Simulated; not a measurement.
# Si₂C (triplet): wB97M-V, B2PLYP over vertical spin and charge gaps, def2-QZVPP

Aim: run Si₂C (triplet) with these functionals over vertical spin and charge gaps, and hold them against the top wave-function level at the same points.

Method: def2-QZVPP, all electrons in the functionals, frozen cores in the correlation of double hybrids and RPA; program: unnamed code, Gaussian basis.

Plan: wB97M-V, B2PLYP, at charge 0, triplet; charge 0, singlet; charge 0, quintet; charge 1, doublet; charge 1, quartet.

2 further runs of the same task are left out: 2 set aside as unsound or not needed.

## Step 1: What is computed

The geometry is a PBE0/def2-TZVP stationary point (not a proven minimum).

3 atoms, charge 0, spin multiplicity 3.

Atoms are counted from 1 here; the program's logs count them from 0.

Bond lengths: C1–Si2 1.825 Å, C1–Si3 1.757 Å, Si2–Si3 2.287 Å. Angles: Si2–C1–Si3 79.3°, C1–Si2–Si3 49.0°, C1–Si3–Si2 51.6°.

No dispersion term is added; wB97M-V holds VV10 nonlocal correlation.

The geometry shown and the zero of energy belong to the point charge 0, triplet. The yardstick, UCCSD(T), and other wave-function levels (R restricted, U unrestricted, valence and pair active spaces) come from earlier runs.

## Step 2: wB97M-V, charge 0, triplet

Input file in.yaml:

```yaml
crystal:
  periodic: [false, false, false]
  atoms:
    - {symbol: C, position_ang: [0.000000, -1.134324, -0.058627]}
    - {symbol: Si, position_ang: [0.000000, 0.227422, 1.155842]}
    - {symbol: Si, position_ang: [0.000000, 0.257669, -1.130771]}
basis:
  gaussian: {orbitals: "def2-QZVPP.json"}
magnetization: {spin_polarized: true, initial_magnetization: 2}
hamiltonian: {xc: {name: wB97M-V}}
output: {orbitals: {seedname: orbitals}}
```

The run is started by

```sh
$ dft run in.yaml --threads 1 --pin off --events-out ev --progress --plain --max-ram 2393MiB
```

The program printed:

```text
Functional definition: wB97M-V
  name "wB97M-V"
  cite "Mardirossian & Head-Gordon, J. Chem. Phys. 144, 214110 (2016) doi:10.1063/1.4952647"
  cite "Becke, J. Chem. Phys. 107, 8554 (1997) doi:10.1063/1.475007"
  cite "Vydrov & Van Voorhis, J. Chem. Phys. 133, 244103 (2010) doi:10.1063/1.3521275"
  # Of w^i u^j: cxij and so on, Table III.
  parameter omega = 0.3/bohr
  parameter cx = 0.15
  parameter cx01 = 1.007
  parameter cx10 = 0.259
  parameter css00 = 0.443
  parameter css04 = -1.437
  parameter css10 = -4.535
  parameter css20 = -3.390
  parameter css43 = 4.278
  parameter cos00 = 1.000
  parameter cos10 = 1.358
  parameter cos20 = 2.924
  parameter cos21 = -8.812
  parameter cos60 = -1.390
  parameter cos61 = 9.142
  parameter b = 6.0
  parameter c = 0.01
  gx(w, u) = 1 - cx + cx01*u + cx10*w
  gss(w, u) = css00 + css04*u^4 + css10*w + css20*w^2 + css43*w^4*u^3
  gos(w, u) = cos00 + cos10*w + (cos20 + cos21*u)*w^2 + (cos60 + cos61*u)*w^6
  exchange = spin_sum(e_x_unif_sr(omega)*gx(b97_w, b97_u_x)) + cx*exact_x_sr(omega) + exact_x_lr(omega)
  correlation = spin_sum(e_c_pw_mod_same_spin*gss(b97_w, b97_u_same))
      + integral(e_c_pw_mod_opposite_spin*gos(b97_w_opposite, b97_u_opposite)) + vv10(b, c)
873 factors; their error is unknown
171 factors; integrals over basis functions are off by at most 4.0e-5 eV
mean field evaluation 1: about -16779.1752 eV, gradient 3.8e1 eV
mean field evaluation 2: about -16769.5905 eV, gradient 5.2e1 eV
mean field evaluation 4: about -16786.6220 eV, gradient 1.5e0 eV
mean field evaluation 8: about -16786.6612 eV, gradient 1.9e-1 eV
mean field evaluation 16: about -16786.6725 eV, gradient 2.0e-2 eV
mean field evaluation 32: about -16786.6726 eV, gradient 4.2e-5 eV
mean field -16786.67264736 eV, -616.8988413751 hartree, gradient 2.6e-5 eV, S^2 2.012997; 4 other end points of the search recorded, 0 dependent functions left out
reference -16786.67268594 eV, -616.8988427928 hartree; 18, 16 occupied and 179, 181 virtual orbitals, 873 factors
Total energy: -16786.67268594 eV, -616.8988427928 hartree
```

It took 94 s on 1 thread of Arm Neoverse V1, shared host; peak memory 0.76 GiB.

From the report: ⟨S²⟩ of the determinant 2.013 (pure triplet: 2.00).

## Step 3: wB97M-V, charge 0, singlet

Edit in.yaml of step 2 so:

```diff
@@ -8,3 +8,3 @@
   gaussian: {orbitals: "def2-QZVPP.json"}
-magnetization: {spin_polarized: true, initial_magnetization: 2}
+magnetization: {spin_polarized: true, initial_magnetization: 0}
 hamiltonian: {xc: {name: wB97M-V}}
```

Same command.

The program printed:

```text
Functional definition: wB97M-V
  name "wB97M-V"
  cite "Mardirossian & Head-Gordon, J. Chem. Phys. 144, 214110 (2016) doi:10.1063/1.4952647"
  cite "Becke, J. Chem. Phys. 107, 8554 (1997) doi:10.1063/1.475007"
  cite "Vydrov & Van Voorhis, J. Chem. Phys. 133, 244103 (2010) doi:10.1063/1.3521275"
  # Of w^i u^j: cxij and so on, Table III.
  parameter omega = 0.3/bohr
  parameter cx = 0.15
  parameter cx01 = 1.007
  parameter cx10 = 0.259
  parameter css00 = 0.443
  parameter css04 = -1.437
  parameter css10 = -4.535
  parameter css20 = -3.390
  parameter css43 = 4.278
  parameter cos00 = 1.000
  parameter cos10 = 1.358
  parameter cos20 = 2.924
  parameter cos21 = -8.812
  parameter cos60 = -1.390
  parameter cos61 = 9.142
  parameter b = 6.0
  parameter c = 0.01
  gx(w, u) = 1 - cx + cx01*u + cx10*w
  gss(w, u) = css00 + css04*u^4 + css10*w + css20*w^2 + css43*w^4*u^3
  gos(w, u) = cos00 + cos10*w + (cos20 + cos21*u)*w^2 + (cos60 + cos61*u)*w^6
  exchange = spin_sum(e_x_unif_sr(omega)*gx(b97_w, b97_u_x)) + cx*exact_x_sr(omega) + exact_x_lr(omega)
  correlation = spin_sum(e_c_pw_mod_same_spin*gss(b97_w, b97_u_same))
      + integral(e_c_pw_mod_opposite_spin*gos(b97_w_opposite, b97_u_opposite)) + vv10(b, c)
873 factors; their error is unknown
171 factors; integrals over basis functions are off by at most 4.0e-5 eV
mean field evaluation 1: about -16778.4597 eV, gradient 4.3e1 eV
mean field evaluation 2: about -16762.0637 eV, gradient 6.2e1 eV
mean field evaluation 4: about -16787.8821 eV, gradient 2.1e0 eV
mean field evaluation 8: about -16787.9136 eV, gradient 1.2e-1 eV
mean field evaluation 16: about -16787.9191 eV, gradient 2.2e-4 eV
mean field evaluation 32: about -16787.9191 eV, gradient 3.9e-5 eV
mean field -16787.91908280 eV, -616.9446470326 hartree, gradient 3.9e-5 eV, S^2 0.000000; 2 other end points of the search recorded, 0 dependent functions left out
reference -16787.91912181 eV, -616.9446484661 hartree; 17, 17 occupied and 180, 180 virtual orbitals, 873 factors
Total energy: -16787.91912181 eV, -616.9446484661 hartree
```

Run time: 78 s. Hardware: 1 thread of Arm Neoverse V1, shared host; peak memory 0.76 GiB.

From the report: ⟨S²⟩ of the determinant 0.000 (pure singlet: 0.00).

From charge 0, triplet: -1.246 eV.

## Step 4: wB97M-V, charge 0, quintet

Edit in.yaml of step 3 so:

```diff
@@ -8,3 +8,3 @@
   gaussian: {orbitals: "def2-QZVPP.json"}
-magnetization: {spin_polarized: true, initial_magnetization: 0}
+magnetization: {spin_polarized: true, initial_magnetization: 4}
 hamiltonian: {xc: {name: wB97M-V}}
```

Same command.

The program printed:

```text
Functional definition: wB97M-V
  name "wB97M-V"
  cite "Mardirossian & Head-Gordon, J. Chem. Phys. 144, 214110 (2016) doi:10.1063/1.4952647"
  cite "Becke, J. Chem. Phys. 107, 8554 (1997) doi:10.1063/1.475007"
  cite "Vydrov & Van Voorhis, J. Chem. Phys. 133, 244103 (2010) doi:10.1063/1.3521275"
  # Of w^i u^j: cxij and so on, Table III.
  parameter omega = 0.3/bohr
  parameter cx = 0.15
  parameter cx01 = 1.007
  parameter cx10 = 0.259
  parameter css00 = 0.443
  parameter css04 = -1.437
  parameter css10 = -4.535
  parameter css20 = -3.390
  parameter css43 = 4.278
  parameter cos00 = 1.000
  parameter cos10 = 1.358
  parameter cos20 = 2.924
  parameter cos21 = -8.812
  parameter cos60 = -1.390
  parameter cos61 = 9.142
  parameter b = 6.0
  parameter c = 0.01
  gx(w, u) = 1 - cx + cx01*u + cx10*w
  gss(w, u) = css00 + css04*u^4 + css10*w + css20*w^2 + css43*w^4*u^3
  gos(w, u) = cos00 + cos10*w + (cos20 + cos21*u)*w^2 + (cos60 + cos61*u)*w^6
  exchange = spin_sum(e_x_unif_sr(omega)*gx(b97_w, b97_u_x)) + cx*exact_x_sr(omega) + exact_x_lr(omega)
  correlation = spin_sum(e_c_pw_mod_same_spin*gss(b97_w, b97_u_same))
      + integral(e_c_pw_mod_opposite_spin*gos(b97_w_opposite, b97_u_opposite)) + vv10(b, c)
873 factors; their error is unknown
171 factors; integrals over basis functions are off by at most 4.0e-5 eV
mean field evaluation 1: about -16777.3285 eV, gradient 3.4e1 eV
mean field evaluation 2: about -16772.1182 eV, gradient 4.3e1 eV
mean field evaluation 4: about -16783.5007 eV, gradient 1.6e0 eV
mean field evaluation 8: about -16783.6497 eV, gradient 4.0e-1 eV
mean field evaluation 16: about -16783.7074 eV, gradient 1.3e-1 eV
mean field evaluation 32: about -16783.7130 eV, gradient 4.1e-5 eV
mean field -16783.71301416 eV, -616.7900768611 hartree, gradient 2.2e-5 eV, S^2 6.020466; 5 other end points of the search recorded, 0 dependent functions left out
reference -16783.71305173 eV, -616.7900782419 hartree; 19, 15 occupied and 178, 182 virtual orbitals, 873 factors
Total energy: -16783.71305173 eV, -616.7900782419 hartree
```

It took 96 s on 1 thread of Arm Neoverse V1, shared host; peak memory 0.76 GiB.

From the report: ⟨S²⟩ of the determinant 6.020 (pure quintet: 6.00).

From charge 0, triplet: +2.960 eV.

## Step 5: wB97M-V, charge 1, doublet

Edit in.yaml of step 4 so:

```diff
@@ -8,3 +8,4 @@
   gaussian: {orbitals: "def2-QZVPP.json"}
-magnetization: {spin_polarized: true, initial_magnetization: 4}
+total_charge: 1
+magnetization: {spin_polarized: true, initial_magnetization: 1}
 hamiltonian: {xc: {name: wB97M-V}}
```

Launched as before.

The program printed:

```text
Functional definition: wB97M-V
  name "wB97M-V"
  cite "Mardirossian & Head-Gordon, J. Chem. Phys. 144, 214110 (2016) doi:10.1063/1.4952647"
  cite "Becke, J. Chem. Phys. 107, 8554 (1997) doi:10.1063/1.475007"
  cite "Vydrov & Van Voorhis, J. Chem. Phys. 133, 244103 (2010) doi:10.1063/1.3521275"
  # Of w^i u^j: cxij and so on, Table III.
  parameter omega = 0.3/bohr
  parameter cx = 0.15
  parameter cx01 = 1.007
  parameter cx10 = 0.259
  parameter css00 = 0.443
  parameter css04 = -1.437
  parameter css10 = -4.535
  parameter css20 = -3.390
  parameter css43 = 4.278
  parameter cos00 = 1.000
  parameter cos10 = 1.358
  parameter cos20 = 2.924
  parameter cos21 = -8.812
  parameter cos60 = -1.390
  parameter cos61 = 9.142
  parameter b = 6.0
  parameter c = 0.01
  gx(w, u) = 1 - cx + cx01*u + cx10*w
  gss(w, u) = css00 + css04*u^4 + css10*w + css20*w^2 + css43*w^4*u^3
  gos(w, u) = cos00 + cos10*w + (cos20 + cos21*u)*w^2 + (cos60 + cos61*u)*w^6
  exchange = spin_sum(e_x_unif_sr(omega)*gx(b97_w, b97_u_x)) + cx*exact_x_sr(omega) + exact_x_lr(omega)
  correlation = spin_sum(e_c_pw_mod_same_spin*gss(b97_w, b97_u_same))
      + integral(e_c_pw_mod_opposite_spin*gos(b97_w_opposite, b97_u_opposite)) + vv10(b, c)
873 factors; their error is unknown
171 factors; integrals over basis functions are off by at most 4.0e-5 eV
mean field evaluation 1: about -16759.6181 eV, gradient 6.2e1 eV
mean field evaluation 2: about -16726.2711 eV, gradient 8.1e1 eV
mean field evaluation 4: about -16778.9052 eV, gradient 3.9e0 eV
mean field evaluation 8: about -16779.0175 eV, gradient 2.2e-1 eV
mean field evaluation 16: about -16779.0371 eV, gradient 2.3e-2 eV
mean field evaluation 32: about -16779.0372 eV, gradient 6.8e-5 eV
mean field -16779.03720383 eV, -616.6182440008 hartree, gradient 2.5e-5 eV, S^2 0.785706; 6 other end points of the search recorded, 0 dependent functions left out
reference -16779.03724840 eV, -616.6182456388 hartree; 17, 16 occupied and 180, 181 virtual orbitals, 873 factors
Total energy: -16779.03724840 eV, -616.6182456388 hartree
```

It took 95 s on 1 thread of Arm Neoverse V1, shared host; peak memory 0.75 GiB.

From the report: ⟨S²⟩ of the determinant 0.786 (pure doublet: 0.75).

From charge 0, triplet: +7.635 eV.

## Step 6: wB97M-V, charge 1, quartet

Edit in.yaml of step 5 so:

```diff
@@ -9,3 +9,3 @@
 total_charge: 1
-magnetization: {spin_polarized: true, initial_magnetization: 1}
+magnetization: {spin_polarized: true, initial_magnetization: 3}
 hamiltonian: {xc: {name: wB97M-V}}
```

The command is unchanged.

The program printed:

```text
Functional definition: wB97M-V
  name "wB97M-V"
  cite "Mardirossian & Head-Gordon, J. Chem. Phys. 144, 214110 (2016) doi:10.1063/1.4952647"
  cite "Becke, J. Chem. Phys. 107, 8554 (1997) doi:10.1063/1.475007"
  cite "Vydrov & Van Voorhis, J. Chem. Phys. 133, 244103 (2010) doi:10.1063/1.3521275"
  # Of w^i u^j: cxij and so on, Table III.
  parameter omega = 0.3/bohr
  parameter cx = 0.15
  parameter cx01 = 1.007
  parameter cx10 = 0.259
  parameter css00 = 0.443
  parameter css04 = -1.437
  parameter css10 = -4.535
  parameter css20 = -3.390
  parameter css43 = 4.278
  parameter cos00 = 1.000
  parameter cos10 = 1.358
  parameter cos20 = 2.924
  parameter cos21 = -8.812
  parameter cos60 = -1.390
  parameter cos61 = 9.142
  parameter b = 6.0
  parameter c = 0.01
  gx(w, u) = 1 - cx + cx01*u + cx10*w
  gss(w, u) = css00 + css04*u^4 + css10*w + css20*w^2 + css43*w^4*u^3
  gos(w, u) = cos00 + cos10*w + (cos20 + cos21*u)*w^2 + (cos60 + cos61*u)*w^6
  exchange = spin_sum(e_x_unif_sr(omega)*gx(b97_w, b97_u_x)) + cx*exact_x_sr(omega) + exact_x_lr(omega)
  correlation = spin_sum(e_c_pw_mod_same_spin*gss(b97_w, b97_u_same))
      + integral(e_c_pw_mod_opposite_spin*gos(b97_w_opposite, b97_u_opposite)) + vv10(b, c)
873 factors; their error is unknown
171 factors; integrals over basis functions are off by at most 4.0e-5 eV
mean field evaluation 1: about -16764.5444 eV, gradient 5.1e1 eV
mean field evaluation 2: about -16736.1689 eV, gradient 7.1e1 eV
mean field evaluation 4: about -16777.6177 eV, gradient 3.8e0 eV
mean field evaluation 8: about -16777.7580 eV, gradient 1.9e-1 eV
mean field evaluation 16: about -16777.7669 eV, gradient 1.6e-3 eV
mean field evaluation 32: about -16777.7669 eV, gradient 4.1e-5 eV
mean field -16777.76692763 eV, -616.5715622113 hartree, gradient 4.1e-5 eV, S^2 3.766151; 2 other end points of the search recorded, 0 dependent functions left out
reference -16777.76697336 eV, -616.5715638922 hartree; 18, 15 occupied and 179, 182 virtual orbitals, 873 factors
Total energy: -16777.76697336 eV, -616.5715638922 hartree
```

Wall time 77 s (1 thread of Arm Neoverse V1, shared host); peak memory 0.76 GiB.

From the report: ⟨S²⟩ of the determinant 3.766 (pure quartet: 3.75).

From charge 0, triplet: +8.906 eV.

(Continued in part 2 of 2.)
